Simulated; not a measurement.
# BSiH (singlet): inputs that go wrong at scale of all distances = 1.760, part 2 of 2

Gaussian basis; the settings change from run to run.

## 3. Attempt 2

in.yaml reads:

```yaml
crystal:
  periodic: [false, false, false]
  atoms:
    - {symbol: Si, position_ang: [0.000000, 0.000000, 0.306645]}
    - {symbol: B, position_ang: [0.000000, 0.000000, -3.281213]}
    - {symbol: H, position_ang: [0.000000, 0.000000, 2.974568]}
basis:
  gaussian: {orbitals: cc-pVDZ}
magnetization: {spin_polarized: true, initial_magnetization: 8}
correlation: {method: mp2, electrons: outside_noble_gas}
output: {forces: true}
```

Started as:

```sh
$ dft run in.yaml --threads 1 --pin off --events-out ev --progress --plain --max-ram 2393MiB
```

Log, shortened:

```text
Functional definition: HF
  name "HF"
  cite "Fock, Z. Phys. 61, 126 (1930) doi:10.1007/BF01340294"
  parent pbe
[...]
364 factors; integrals over basis functions are off by at most 1.4e-3 eV
[...]
mean field -8535.85054355 eV, -313.6867216683 hartree, gradient 1.9e-6 eV, S^2 20.000005; 10 other end points of the search recorded, 0 dependent functions left out
6 core orbitals not correlated: weight in the atoms' cores, before any rotation towards them, 1.000 or more for the frozen orbitals, at most 0.000 for the correlated occupied ones
reference -8535.85054355 eV, -313.6867216683 hartree; 8, 0 occupied and 23, 31 virtual orbitals, 364 factors
second order -0.72462124 eV of doubles, -0.00000000 eV of singles
[...]
Total energy: -8536.57516480 eV, -313.7133510079 hartree
Atom 0 at     0.000000     0.000000     0.306645 Å, force    -0.000000    -0.000000    -0.938449 eV/Å
Atom 1 at     0.000000     0.000000    -3.281213 Å, force     0.000000     0.000000     0.038904 eV/Å
Atom 2 at     0.000000     0.000000     2.974568 Å, force     0.000000     0.000000     0.899545 eV/Å
Dipole moment:     0.000000    -0.000000     0.202593 e Å
```

Wall time 0.69 s (1 thread of Arm Neoverse V1, shared host).

What is wrong: The run converged, which proves nothing about the input. Far too many unpaired electrons are asked for. Its energy belongs to the state of multiplicity 9, not to the singlet that was meant. To mend it, set initial_magnetization to that of the wanted state.

## 4. Attempt 3

in.yaml reads:

```yaml
crystal:
  periodic: [false, false, false]
  atoms:
    - {symbol: Si, position_ang: [0.000000, 0.000000, 0.306645]}
    - {symbol: B, position_ang: [0.000000, 0.000000, -3.281213]}
    - {symbol: H, position_ang: [0.000000, 0.000000, 2.974568]}
basis:
  gaussian: {orbitals: cc-pVDZ}
magnetization: {spin_polarized: false}
correlation: {method: caspt2, electrons: all}
```

The command is unchanged.

Log:

```text
Error: YAML parse error: error: line 10 column 23: unknown variant `caspt2`, expected one of mp2, rpa, ccsd, ccsd_t, bccd, bccd_t, ccsdt, ccsdt_q, ccsdt_q_b, ccsdtq, fci, sc_nevpt2, fic_nevpt4_sd, fic_mrcisd_q, fic_mrcisd_q_relaxed
  --> <input>:10:23
   |
 8 |   gaussian: {orbitals: cc-pVDZ}
 9 | magnetization: {spin_polarized: false}
10 | correlation: {method: caspt2, electrons: all}
   |                       ^ unknown variant `caspt2`, expected one of mp2, rpa, ccsd, ccsd_t, bccd, bccd_t, ccsdt, ccsdt_q, ccsdt_q_b, ccsdtq, fci, sc_nevpt2, fic_nevpt4_sd, fic_mrcisd_q, fic_mrcisd_q_relaxed
```

It took 0.03 s on 1 thread of Arm Neoverse V1, shared host.

Diagnosis: The run was refused. The method's name isn't one that the program knows. Fix: name one from the list in the message.

## 5. Attempt 4

in.yaml reads:

```yaml
crystal:
  periodic: [false, false, false]
  atoms:
    - {symbol: Si, position_ang: [0.000000, 0.000000, 0.306645]}
    - {symbol: B, position_ang: [0.000000, 0.000000, -3.281213]}
    - {symbol: H, position_ang: [0.000000, 0.000000, 2.974568]}
basis:
  gaussian: {orbitals: 6-31G}
correlation: {method: sc_nevpt2, electrons: outside_noble_gas, active_space: {window: {electrons: 6, orbitals: 2}}}
```

Launched as before.

Log:

```text
Functional definition: HF
  name "HF"
  cite "Fock, Z. Phys. 61, 126 (1930) doi:10.1007/BF01340294"
  parent pbe
  exchange = exact_x
  correlation = 0
298 factors; integrals over basis functions are off by at most 1.5e-4 eV
mean field evaluation 1: about -8533.8393 eV, gradient 1.3e1 eV
mean field evaluation 2: about -8533.8398 eV, gradient 1.3e1 eV
mean field evaluation 4: about -8536.0064 eV, gradient 4.9e0 eV
mean field evaluation 8: about -8536.4858 eV, gradient 6.7e-1 eV
mean field evaluation 16: about -8536.4792 eV, gradient 1.5e0 eV
mean field evaluation 32: about -8536.5113 eV, gradient 2.6e-6 eV
mean field evaluation 64: about -8536.4891 eV, gradient 2.1e-2 eV
mean field evaluation 96: about -8536.4887 eV, gradient 2.0e-6 eV
mean field evaluation 128: about -8536.4968 eV, gradient 7.7e-1 eV
mean field evaluation 160: about -8536.4893 eV, gradient 1.2e-2 eV
mean field evaluation 192: about -8536.4865 eV, gradient 1.6e0 eV
mean field evaluation 224: about -8535.3834 eV, gradient 2.1e-2 eV
mean field -8536.51133583 eV, -313.7110053365 hartree, gradient 2.6e-6 eV, S^2 0.000000; 18 other end points of the search recorded, 0 dependent functions left out; unrestricted orbitals would lower it
reference -8536.48869548 eV, -313.7101733192 hartree; 10, 10 occupied and 14, 14 virtual orbitals, 298 factors
Error: 6 electrons in 2 orbitals form no window around the highest filled level of the reference
```

Wall time 0.45 s (1 thread of Arm Neoverse V1, shared host).

Diagnosis: The run stopped with an error. The active window can't be built from these electrons and orbitals. Cure: choose counts that fit the spin, the electrons and the basis.

## 6. How the runs ended

What follows sums up all 2 parts.

```
attempt               level                ended                                                                          cause    time
      1          BCCD/6-31G        not converged  not converged in 300 cycles: update norm 2.307e-7, energy change -1.544e-8 eV    16 s
      2  MP2 on UHF/cc-pVDZ            converged                                  far too many unpaired electrons are asked for  0.69 s
      3    'caspt2'/cc-pVDZ              refused                             the method's name isn't one that the program knows  0.03 s
      4   NEVPT2(6,2)/6-31G  stopped by an error             the active window can't be built from these electrons and orbitals  0.45 s
```

1 not converged, 1 converged, 1 refused, 1 stopped by an error. The input that converges on a wrong geometry or spin is the dangerous one: no error points at it, so geometry and ⟨S²⟩ have to be checked.
